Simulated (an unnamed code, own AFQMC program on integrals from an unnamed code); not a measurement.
# SiNH+ (doublet): AFQMC on the coupled-cluster ladder, cc-pVDZ

Aim: compute SiNH+ (doublet) with auxiliary-field quantum Monte Carlo on the same integrals as coupled cluster, and set the energies side by side.

The runs use the unnamed code, Gaussian basis, and an in-house AFQMC program on its integrals; all values are calculated; cc-pVDZ, frozen cores.

To be run: PBE (unrestricted); r2SCAN (unrestricted); PBE0 (unrestricted); B3LYP (unrestricted); wB97M-V (unrestricted); B2PLYP (unrestricted); CCSD(T) on UHF; CCSDT(Q) on UHF; CCSDTQ on UHF; CCSD(T) on UHF; CCSD(T) on UHF; PBE (unrestricted); r2SCAN (unrestricted); PBE0 (unrestricted); B3LYP (unrestricted); wB97M-V (unrestricted); B2PLYP (unrestricted); Phaseless AFQMC, CISD trial on UHF.

5 further runs of the same task are left out: 5 that didn't finish.

**1. The geometry**

The geometry is a PBE0/def2-TZVP stationary point (not a proven minimum) of the parent state, kept for this charge and spin.

3 atoms, charge 1, spin multiplicity 2.

Atoms are counted from 1 here; the program's logs count them from 0.

Bond lengths: Si1–N2 1.701 Å, N2–H3 1.020 Å. Angles: Si1–N2–H3 125.4°.

**2. PBE (unrestricted)**

in.yaml

```yaml
crystal:
  periodic: [false, false, false]
  atoms:
    - {symbol: Si, position_ang: [0.000000, 0.032951, 0.605869]}
    - {symbol: N, position_ang: [0.000000, -0.113788, -1.088955]}
    - {symbol: H, position_ang: [0.000000, 0.663088, -1.749585]}
basis:
  gaussian: {orbitals: cc-pVDZ}
total_charge: 1
magnetization: {spin_polarized: true, initial_magnetization: 1}
hamiltonian: {xc: {name: PBE}}
output: {orbitals: {seedname: orbitals}}
```

Run with:

```
$ dft run in.yaml --threads 1 --pin off --events-out ev --progress --plain --max-ram 5120MiB --backend cpu
```

Log:

```text
Functional definition: PBE
  name "PBE"
  cite "Perdew, Burke & Ernzerhof, Phys. Rev. Lett. 77, 3865 (1996) doi:10.1103/PhysRevLett.77.3865"
  parent pbe
  parameter kappa = 0.804
  parameter beta = 0.06672455060314922
  exchange = pbe_x(kappa = kappa, mu = beta*pi^2/3)
  correlation = pbe_c(beta = beta)
365 factors; integrals over basis functions are off by at most 1.2e-3 eV
mean field evaluation 1: about -9331.2011 eV, gradient 8.2e1 eV
mean field evaluation 2: about -9152.6945 eV, gradient 1.3e2 eV
mean field evaluation 4: about -9349.7949 eV, gradient 5.1e1 eV
mean field evaluation 8: about -9366.9952 eV, gradient 3.4e-1 eV
mean field evaluation 16: about -9366.9956 eV, gradient 7.0e-4 eV
mean field evaluation 32: about -9366.8977 eV, gradient 4.7e-1 eV
mean field -9366.99557859 eV, -344.2307383354 hartree, gradient 9.7e-6 eV, S^2 0.768658; 4 other end points of the search recorded, 0 dependent functions left out
reference -9366.99560315 eV, -344.2307392382 hartree; 11, 10 occupied and 26, 27 virtual orbitals, 365 factors
Total energy: -9366.99560315 eV, -344.2307392382 hartree
```

Wall time 1.1 s (1 thread of AMD EPYC 7R13 (Zen 3), shared host).

From the report: ⟨S²⟩ of the determinant 0.769 (pure doublet: 0.75).

**3. r2SCAN (unrestricted)**

Changes to in.yaml since step 2:

```diff
@@ -10,3 +10,2 @@
 magnetization: {spin_polarized: true, initial_magnetization: 1}
-hamiltonian: {xc: {name: PBE}}
-output: {orbitals: {seedname: orbitals}}
+hamiltonian: {xc: {name: r2SCAN}}
```

The command is unchanged.

Log, shortened:

```text
Functional definition: r2SCAN
  name "r2SCAN"
  cite "Furness, Kaplan, Ning, Perdew & Sun, J. Phys. Chem. Lett. 11, 8208 (2020) doi:10.1021/acs.jpclett.0c02405"
  cite "Furness, Kaplan, Ning, Perdew & Sun, J. Phys. Chem. Lett. 11, 9248 (2020) doi:10.1021/acs.jpclett.0c03077"
  parent r2scan
[...]
365 factors; integrals over basis functions are off by at most 1.2e-3 eV
[...]
mean field -9371.08166329 eV, -344.3808991785 hartree, gradient 2.8e-6 eV, S^2 0.798343; 4 other end points of the search recorded, 0 dependent functions left out
reference -9371.08167162 eV, -344.3808994849 hartree; 11, 10 occupied and 26, 27 virtual orbitals, 365 factors
Total energy: -9371.08167162 eV, -344.3808994849 hartree
```

Run time: 4.5 s. Hardware: 1 thread of AMD EPYC 7R13 (Zen 3), shared host.

From the report: ⟨S²⟩ of the determinant 0.798 (pure doublet: 0.75).

**4. PBE0 (unrestricted)**

Changes to in.yaml since step 3:

```diff
@@ -10,2 +10,3 @@
 magnetization: {spin_polarized: true, initial_magnetization: 1}
-hamiltonian: {xc: {name: r2SCAN}}
+hamiltonian: {xc: {name: PBE0}}
+output: {orbitals: {seedname: orbitals}}
```

The command is unchanged.

Log, shortened:

```text
Functional definition: PBE0
  name "PBE0"
  cite "Adamo & Barone, J. Chem. Phys. 110, 6158 (1999) doi:10.1063/1.478522"
  cite "Perdew, Burke & Ernzerhof, Phys. Rev. Lett. 77, 3865 (1996) doi:10.1103/PhysRevLett.77.3865"
  parent pbe
[...]
365 factors; integrals over basis functions are off by at most 1.2e-3 eV
[...]
mean field -9367.61181341 eV, -344.2533845475 hartree, gradient 1.4e-6 eV, S^2 0.763241; 4 other end points of the search recorded, 0 dependent functions left out
reference -9367.61183150 eV, -344.2533852123 hartree; 11, 10 occupied and 26, 27 virtual orbitals, 365 factors
Total energy: -9367.61183150 eV, -344.2533852123 hartree
```

It took 2.4 s on 1 thread of AMD EPYC 7R13 (Zen 3), shared host.

From the report: ⟨S²⟩ of the determinant 0.763 (pure doublet: 0.75).

**5. B3LYP (unrestricted)**

Changes to in.yaml since step 4:

```diff
@@ -10,3 +10,2 @@
 magnetization: {spin_polarized: true, initial_magnetization: 1}
-hamiltonian: {xc: {name: PBE0}}
-output: {orbitals: {seedname: orbitals}}
+hamiltonian: {xc: {name: B3LYP}}
```

Same command.

Log, shortened:

```text
Functional definition: B3LYP
  name "B3LYP"
  cite "Stephens, Devlin, Chabalowski & Frisch, J. Phys. Chem. 98, 11623 (1994) doi:10.1021/j100096a001"
  cite "Becke, Phys. Rev. A 38, 3098 (1988) doi:10.1103/PhysRevA.38.3098"
  cite "Lee, Yang & Parr, Phys. Rev. B 37, 785 (1988) doi:10.1103/PhysRevB.37.785"
  cite "Vosko, Wilk & Nusair, Can. J. Phys. 58, 1200 (1980) doi:10.1139/p80-159"
[...]
365 factors; integrals over basis functions are off by at most 1.2e-3 eV
[...]
mean field -9373.28645991 eV, -344.4619239599 hartree, gradient 5.8e-6 eV, S^2 0.765330; 4 other end points of the search recorded, 0 dependent functions left out
reference -9373.28662238 eV, -344.4619299306 hartree; 11, 10 occupied and 26, 27 virtual orbitals, 365 factors
Total energy: -9373.28662238 eV, -344.4619299306 hartree
```

Wall time 2.5 s (1 thread of AMD EPYC 7R13 (Zen 3), shared host).

From the report: ⟨S²⟩ of the determinant 0.765 (pure doublet: 0.75).

**6. wB97M-V (unrestricted)**

Changes to in.yaml since step 5:

```diff
@@ -10,2 +10,3 @@
 magnetization: {spin_polarized: true, initial_magnetization: 1}
-hamiltonian: {xc: {name: B3LYP}}
+hamiltonian: {xc: {name: wB97M-V}}
+output: {orbitals: {seedname: orbitals}}
```

Same command.

Log, shortened:

```text
Functional definition: wB97M-V
  name "wB97M-V"
  cite "Mardirossian & Head-Gordon, J. Chem. Phys. 144, 214110 (2016) doi:10.1063/1.4952647"
  cite "Becke, J. Chem. Phys. 107, 8554 (1997) doi:10.1063/1.475007"
  cite "Vydrov & Van Voorhis, J. Chem. Phys. 133, 244103 (2010) doi:10.1063/1.3521275"
  # Of w^i u^j: cxij and so on, Table III.
[...]
  gx(w, u) = 1 - cx + cx01*u + cx10*w
  gss(w, u) = css00 + css04*u^4 + css10*w + css20*w^2 + css43*w^4*u^3
  gos(w, u) = cos00 + cos10*w + (cos20 + cos21*u)*w^2 + (cos60 + cos61*u)*w^6
[...]
      + integral(e_c_pw_mod_opposite_spin*gos(b97_w_opposite, b97_u_opposite)) + vv10(b, c)
365 factors; integrals over basis functions are off by at most 1.2e-3 eV
113 factors; integrals over basis functions are off by at most 9.8e-6 eV
[...]
mean field -9371.99030661 eV, -344.4142912047 hartree, gradient 2.9e-6 eV, S^2 0.754508; 2 other end points of the search recorded, 0 dependent functions left out
reference -9371.99033523 eV, -344.4142922565 hartree; 11, 10 occupied and 26, 27 virtual orbitals, 365 factors
Total energy: -9371.99033523 eV, -344.4142922565 hartree
```

Wall time 7 s (1 thread of AMD EPYC 7R13 (Zen 3), shared host).

From the report: ⟨S²⟩ of the determinant 0.755 (pure doublet: 0.75).

**7. B2PLYP (unrestricted)**

Changes to in.yaml since step 6:

```diff
@@ -10,3 +10,3 @@
 magnetization: {spin_polarized: true, initial_magnetization: 1}
-hamiltonian: {xc: {name: wB97M-V}}
-output: {orbitals: {seedname: orbitals}}
+hamiltonian: {xc: {name: B2PLYP}}
+correlation: {electrons: outside_noble_gas}
```

The command is unchanged.

Log, shortened:

```text
Functional definition: B2PLYP
  name "B2PLYP"
  cite "Grimme, J. Chem. Phys. 124, 034108 (2006) doi:10.1063/1.2148954"
  cite "Becke, Phys. Rev. A 38, 3098 (1988) doi:10.1103/PhysRevA.38.3098"
  cite "Lee, Yang & Parr, Phys. Rev. B 37, 785 (1988) doi:10.1103/PhysRevB.37.785"
[...]
365 factors; integrals over basis functions are off by at most 1.2e-3 eV
[...]
mean field -9366.29365393 eV, -344.2049430801 hartree, gradient 1.6e-6 eV, S^2 0.757186; 3 other end points of the search recorded, 0 dependent functions left out
6 core orbitals not correlated: weight in the atoms' cores, before any rotation towards them, 1.000 or more for the frozen orbitals, at most 0.000 for the correlated occupied ones
reference -9366.29375692 eV, -344.2049468649 hartree; 5, 4 occupied and 26, 27 virtual orbitals, 365 factors
second order -6.57815977 eV of doubles, -0.00000000 eV of singles
Total energy: -9368.06986006 eV, -344.2702174514 hartree
```

Wall time 2.6 s (1 thread of AMD EPYC 7R13 (Zen 3), shared host).

From the report: ⟨S²⟩ of the determinant 0.757 (pure doublet: 0.75).

**8. CCSD(T) on UHF**

Changes to in.yaml since step 7:

```diff
@@ -10,3 +10,2 @@
 magnetization: {spin_polarized: true, initial_magnetization: 1}
-hamiltonian: {xc: {name: B2PLYP}}
-correlation: {electrons: outside_noble_gas}
+correlation: {method: ccsd_t, electrons: outside_noble_gas, hamiltonian_folder: ham}
```

Run with:

```
$ dft run in.yaml --threads 1 --pin off --events-out ev --progress --plain --max-ram 15360MiB --backend cuda --devices 0, --max-vram 18GiB
```

Log, shortened:

```text
Functional definition: HF
  name "HF"
  cite "Fock, Z. Phys. 61, 126 (1930) doi:10.1007/BF01340294"
  parent pbe
[...]
365 factors; integrals over basis functions are off by at most 1.2e-3 eV
[...]
mean field -9350.34489311 eV, -343.6188369305 hartree, gradient 3.9e-8 eV, S^2 0.763799; 17 other end points of the search recorded, 0 dependent functions left out
determinant -9350.34489311 eV, -343.6188369305 hartree, with singles and doubles -9356.32628472 eV, -343.8386490177 hartree
determinant -9350.18756454 eV, -343.6130552119 hartree, with singles and doubles -9356.27066546 eV, -343.8366050475 hartree
determinant -9347.26414748 eV, -343.5056216166 hartree, with singles and doubles -9352.50765834 eV, -343.6983170865 hartree
determinant -9350.34489311 eV, -343.6188369305 hartree, with singles and doubles -9356.32768245 eV, -343.8387003834 hartree
determinant -9350.18756454 eV, -343.6130552119 hartree, with singles and doubles -9356.28321961 eV, -343.8370664043 hartree
6 core orbitals not correlated: weight in the atoms' cores, before any rotation towards them, 1.000 or more for the frozen orbitals, at most 0.000 for the correlated occupied ones
reference -9350.34489311 eV, -343.6188369305 hartree; 5, 4 occupied and 26, 27 virtual orbitals, 365 factors
second order -5.17199474 eV of doubles, -0.00000000 eV of singles
cycle   1  -5.98279149 eV  change   -2.2e-6 eV  update   3.7e-6
perturbative correction -0.18406814 eV, -0.0067643795 hartree
Total energy: -9356.51175275 eV, -343.8454648421 hartree
```

Run time: 44 s. Hardware: 1 × NVIDIA H100 80GB HBM3 with 1 thread of AMD EPYC 7R13 (Zen 3), shared host.

From the report: ⟨S²⟩ of the determinant 0.764 (pure doublet: 0.75); correlation -6.1669 eV; T1 0.025; largest double amplitude 0.08.

This run also writes the integrals to the folder ham.

**9. CCSDT(Q) on UHF**

Changes to in.yaml since step 8:

```diff
@@ -10,2 +10,2 @@
 magnetization: {spin_polarized: true, initial_magnetization: 1}
-correlation: {method: ccsd_t, electrons: outside_noble_gas, hamiltonian_folder: ham}
+correlation: {method: ccsdt_q, electrons: outside_noble_gas}
```

The command is unchanged.

Log, shortened:

```text
Functional definition: HF
  name "HF"
  cite "Fock, Z. Phys. 61, 126 (1930) doi:10.1007/BF01340294"
  parent pbe
[...]
684 factors; integrals over basis functions are off by at most 1.8e-7 eV
[...]
mean field -9350.34493715 eV, -343.6188385487 hartree, gradient 2.5e-6 eV, S^2 0.763799; 17 other end points of the search recorded, 0 dependent functions left out
determinant -9350.34493715 eV, -343.6188385487 hartree, with singles and doubles -9356.32633503 eV, -343.8386508664 hartree
determinant -9350.18760922 eV, -343.6130568539 hartree, with singles and doubles -9356.27071337 eV, -343.8366068083 hartree
determinant -9347.26420554 eV, -343.5056237503 hartree, with singles and doubles -9352.50770864 eV, -343.6983189351 hartree
determinant -9350.34493715 eV, -343.6188385487 hartree, with singles and doubles -9356.32773271 eV, -343.8387022303 hartree
determinant -9350.18760922 eV, -343.6130568539 hartree, with singles and doubles -9356.28326725 eV, -343.8370681549 hartree
6 core orbitals not correlated: weight in the atoms' cores, before any rotation towards them, 1.000 or more for the frozen orbitals, at most 0.000 for the correlated occupied ones
reference -9350.34493715 eV, -343.6188385487 hartree; 5, 4 occupied and 26, 27 virtual orbitals, 684 factors
second order -5.17201259 eV of doubles, -0.00000000 eV of singles
cycle   1  -5.65758735 eV  change   -4.9e-1 eV  update   9.2e-2
[...]
cycle  22  -6.19753650 eV  change   -5.1e-7 eV  update   7.2e-7
perturbative correction -0.01801803 eV, -0.0006621504 hartree
Total energy: -9356.56049168 eV, -343.8472559648 hartree
```

Wall time 36 s (1 × NVIDIA H100 80GB HBM3 with 1 thread of AMD EPYC 7R13 (Zen 3), shared host).

From the report: ⟨S²⟩ of the determinant 0.764 (pure doublet: 0.75); correlation -6.2156 eV; T1 0.026; largest double amplitude 0.09.

**10. CCSDTQ on UHF**

Changes to in.yaml since step 9:

```diff
@@ -10,2 +10,2 @@
 magnetization: {spin_polarized: true, initial_magnetization: 1}
-correlation: {method: ccsdt_q, electrons: outside_noble_gas}
+correlation: {method: ccsdtq, electrons: outside_noble_gas}
```

Same command.

Log, shortened:

```text
Functional definition: HF
  name "HF"
  cite "Fock, Z. Phys. 61, 126 (1930) doi:10.1007/BF01340294"
  parent pbe
[...]
684 factors; integrals over basis functions are off by at most 1.8e-7 eV
[...]
mean field -9350.34493715 eV, -343.6188385487 hartree, gradient 2.5e-6 eV, S^2 0.763799; 17 other end points of the search recorded, 0 dependent functions left out
determinant -9350.34493715 eV, -343.6188385487 hartree, with singles and doubles -9356.32633503 eV, -343.8386508664 hartree
determinant -9350.18760922 eV, -343.6130568539 hartree, with singles and doubles -9356.27071337 eV, -343.8366068083 hartree
determinant -9347.26420554 eV, -343.5056237503 hartree, with singles and doubles -9352.50770864 eV, -343.6983189351 hartree
determinant -9350.34493715 eV, -343.6188385487 hartree, with singles and doubles -9356.32773271 eV, -343.8387022303 hartree
determinant -9350.18760922 eV, -343.6130568539 hartree, with singles and doubles -9356.28326725 eV, -343.8370681549 hartree
6 core orbitals not correlated: weight in the atoms' cores, before any rotation towards them, 1.000 or more for the frozen orbitals, at most 0.000 for the correlated occupied ones
reference -9350.34493715 eV, -343.6188385487 hartree; 5, 4 occupied and 26, 27 virtual orbitals, 684 factors
second order -5.17201259 eV of doubles, -0.00000000 eV of singles
cycle   1  -5.65758735 eV  change   -4.9e-1 eV  update   9.2e-2
[...]
cycle  25  -6.21384656 eV  change    4.1e-8 eV  update   5.5e-7
Total energy: -9356.55878370 eV, -343.8471931978 hartree
```

It took 33 s on 1 × NVIDIA H100 80GB HBM3 with 1 thread of AMD EPYC 7R13 (Zen 3), shared host.

From the report: ⟨S²⟩ of the determinant 0.764 (pure doublet: 0.75); correlation -6.2138 eV; T1 0.026; largest double amplitude 0.09.

**11. CCSD(T) on UHF**

Changes to in.yaml since step 10:

```diff
@@ -7,5 +7,5 @@
 basis:
-  gaussian: {orbitals: cc-pVDZ}
+  gaussian: {orbitals: def2-TZVPP}
 total_charge: 1
 magnetization: {spin_polarized: true, initial_magnetization: 1}
-correlation: {method: ccsdtq, electrons: outside_noble_gas}
+correlation: {method: ccsd_t, electrons: outside_noble_gas}
```

The command is unchanged.

Log, shortened:

```text
Functional definition: HF
  name "HF"
  cite "Fock, Z. Phys. 61, 126 (1930) doi:10.1007/BF01340294"
  parent pbe
[...]
524 factors; integrals over basis functions are off by at most 1.3e-3 eV
[...]
mean field -9351.17518348 eV, -343.6493495386 hartree, gradient 1.6e-6 eV, S^2 0.763667; 16 other end points of the search recorded, 0 dependent functions left out
determinant -9351.17518348 eV, -343.6493495386 hartree, with singles and doubles -9358.39227491 eV, -343.9145727569 hartree
determinant -9351.00717430 eV, -343.6431753154 hartree, with singles and doubles -9358.28010730 eV, -343.9104506730 hartree
determinant -9348.12683217 eV, -343.5373246945 hartree, with singles and doubles -9354.48120267 eV, -343.7708435030 hartree
determinant -9351.17518348 eV, -343.6493495386 hartree, with singles and doubles -9358.30650406 eV, -343.9114207363 hartree
determinant -9351.00717430 eV, -343.6431753154 hartree, with singles and doubles -9358.22420984 eV, -343.9083964793 hartree
6 core orbitals not correlated: weight in the atoms' cores, before any rotation towards them, 1.000 or more for the frozen orbitals, at most 0.000 for the correlated occupied ones
reference -9351.17518348 eV, -343.6493495386 hartree; 5, 4 occupied and 76, 77 virtual orbitals, 524 factors
second order -6.39929095 eV of doubles, -0.00000000 eV of singles
cycle   1  -7.13132308 eV  change   -2.5e-6 eV  update   3.1e-6
perturbative correction -0.28516113 eV, -0.0104794781 hartree
Total energy: -9358.59166769 eV, -343.9219003062 hartree
```

Wall time 7.5 s (1 × NVIDIA H100 80GB HBM3 with 1 thread of AMD EPYC 7R13 (Zen 3), shared host).

From the report: ⟨S²⟩ of the determinant 0.764 (pure doublet: 0.75); correlation -7.4165 eV; T1 0.022; largest double amplitude 0.07.

**12. CCSD(T) on UHF**

Changes to in.yaml since step 11:

```diff
@@ -7,3 +7,3 @@
 basis:
-  gaussian: {orbitals: def2-TZVPP}
+  gaussian: {orbitals: "def2-QZVPP.json"}
 total_charge: 1
```

Same command.

Log, shortened:

```text
Functional definition: HF
  name "HF"
  cite "Fock, Z. Phys. 61, 126 (1930) doi:10.1007/BF01340294"
  parent pbe
[...]
940 factors; integrals over basis functions are off by at most 8.6e-4 eV
[...]
mean field -9351.47059907 eV, -343.6602058614 hartree, gradient 1.7e-6 eV, S^2 0.763820; 15 other end points of the search recorded, 0 dependent functions left out
determinant -9351.47059907 eV, -343.6602058614 hartree, with singles and doubles -9359.17447701 eV, -343.9433181539 hartree
determinant -9351.30388740 eV, -343.6540793207 hartree, with singles and doubles -9359.05590667 eV, -343.9389607741 hartree
determinant -9348.43473286 eV, -343.5486398358 hartree, with singles and doubles -9355.24415993 eV, -343.7988816653 hartree
determinant -9351.47059907 eV, -343.6602058614 hartree, with singles and doubles -9358.99909522 eV, -343.9368729918 hartree
determinant -9351.30388740 eV, -343.6540793207 hartree, with singles and doubles -9358.91236494 eV, -343.9336857128 hartree
6 core orbitals not correlated: weight in the atoms' cores, before any rotation towards them, 1.000 or more for the frozen orbitals, at most 0.000 for the correlated occupied ones
reference -9351.47059907 eV, -343.6602058614 hartree; 5, 4 occupied and 146, 147 virtual orbitals, 940 factors
second order -6.89022047 eV of doubles, -0.00000000 eV of singles
cycle   1  -7.52849881 eV  change   -2.7e-6 eV  update   3.6e-6
perturbative correction -0.31703588 eV, -0.0116508538 hartree
Total energy: -9359.31613377 eV, -343.9485239436 hartree
```

Run time: 24 s. Hardware: 1 × NVIDIA H100 80GB HBM3 with 1 thread of AMD EPYC 7R13 (Zen 3), shared host.

From the report: ⟨S²⟩ of the determinant 0.764 (pure doublet: 0.75); correlation -7.8455 eV; T1 0.021; largest double amplitude 0.07.

**13. PBE (unrestricted)**

Changes to in.yaml since step 12:

```diff
@@ -7,5 +7,6 @@
 basis:
-  gaussian: {orbitals: "def2-QZVPP.json"}
+  gaussian: {orbitals: def2-TZVP}
 total_charge: 1
 magnetization: {spin_polarized: true, initial_magnetization: 1}
-correlation: {method: ccsd_t, electrons: outside_noble_gas}
+hamiltonian: {xc: {name: PBE}}
+output: {orbitals: {seedname: orbitals}}
```

Run with:

```
$ dft run in.yaml --threads 1 --pin off --events-out ev --progress --plain --max-ram 5120MiB --backend cpu
```

Log:

```text
Functional definition: PBE
  name "PBE"
  cite "Perdew, Burke & Ernzerhof, Phys. Rev. Lett. 77, 3865 (1996) doi:10.1103/PhysRevLett.77.3865"
  parent pbe
  parameter kappa = 0.804
  parameter beta = 0.06672455060314922
  exchange = pbe_x(kappa = kappa, mu = beta*pi^2/3)
  correlation = pbe_c(beta = beta)
451 factors; their error is unknown
mean field evaluation 1: about -9329.0859 eV, gradient 9.1e1 eV
mean field evaluation 2: about -9133.8788 eV, gradient 1.4e2 eV
mean field evaluation 4: about -9354.4279 eV, gradient 4.7e1 eV
mean field evaluation 8: about -9367.8272 eV, gradient 4.0e-1 eV
mean field evaluation 16: about -9367.8196 eV, gradient 2.8e-3 eV
mean field evaluation 32: about -9367.7413 eV, gradient 1.6e-2 eV
mean field -9367.81962454 eV, -344.2610214657 hartree, gradient 2.5e-6 eV, S^2 0.768209; 4 other end points of the search recorded, 0 dependent functions left out
reference -9367.81965319 eV, -344.2610225183 hartree; 11, 10 occupied and 63, 64 virtual orbitals, 451 factors
Total energy: -9367.81965319 eV, -344.2610225183 hartree
```

Run time: 2.9 s. Hardware: 1 thread of AMD EPYC 7R13 (Zen 3), shared host.

From the report: ⟨S²⟩ of the determinant 0.768 (pure doublet: 0.75).

**14. r2SCAN (unrestricted)**

Changes to in.yaml since step 13:

```diff
@@ -10,3 +10,2 @@
 magnetization: {spin_polarized: true, initial_magnetization: 1}
-hamiltonian: {xc: {name: PBE}}
-output: {orbitals: {seedname: orbitals}}
+hamiltonian: {xc: {name: r2SCAN}}
```

Launched as before.

Log, shortened:

```text
Functional definition: r2SCAN
  name "r2SCAN"
  cite "Furness, Kaplan, Ning, Perdew & Sun, J. Phys. Chem. Lett. 11, 8208 (2020) doi:10.1021/acs.jpclett.0c02405"
  cite "Furness, Kaplan, Ning, Perdew & Sun, J. Phys. Chem. Lett. 11, 9248 (2020) doi:10.1021/acs.jpclett.0c03077"
  parent r2scan
[...]
451 factors; their error is unknown
[...]
mean field -9371.87585752 eV, -344.4100852783 hartree, gradient 5.4e-6 eV, S^2 0.796903; 7 other end points of the search recorded, 0 dependent functions left out
reference -9371.87586762 eV, -344.4100856493 hartree; 11, 10 occupied and 63, 64 virtual orbitals, 451 factors
Total energy: -9371.87586762 eV, -344.4100856493 hartree
```

Wall time 15 s (1 thread of AMD EPYC 7R13 (Zen 3), shared host).

From the report: ⟨S²⟩ of the determinant 0.797 (pure doublet: 0.75).

(Part 1 of 2 ends here.)
